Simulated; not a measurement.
Zinc-blende ZnTe was calculated with PBE-D3(BJ) (plane waves, PAW).

Settings: plane-wave cutoff 520 eV, 10×10×10 k mesh, Fermi–Dirac smearing 0.01 eV, scalar-relativistic PAW data made under PBE.

The direct gap at Γ against volume; x = 100 ln(V/28.154 Å³). One gap is withheld.

```csv
V (Å³/atom),x,gap (eV)
26.465,-6.19,1.598
27.028,-4.08,1.492
27.591,-2.02,1.391
28.154,0.00,1.293
28.717,1.98,1.199
29.280,3.92,1.110
29.843,5.83,?
```

Q: Fit a straight line to the rows shown, give the volume deformation potential and predict the withheld gap.

A: Means of the 6 rows: x̄ = -1.065, ȳ = 1.3472 eV. Σ(x − x̄)(y − ȳ) = -3.4552 and Σ(x − x̄)² = 71.524, so the slope is -0.0483 eV per unit of x, and dE_g/d ln V = -4.8 eV. At x = 5.83: 1.3472 + (-0.0483) × (5.83 − (-1.065)) = 1.014 eV. The run gives 1.023 eV, 0.009 eV above the line, as the curve bends the same way over all rows.

Measured, for comparison: band gap 2.43 eV (zero-point renormalisation of 40 meV (experimental, the table's column) added back here, direct; inputs from Miglio et al. (2020), arXiv:2011.12765).

Spin–orbit coupling is not included; with these elements it can move the gap by several tenths of an eV or more.
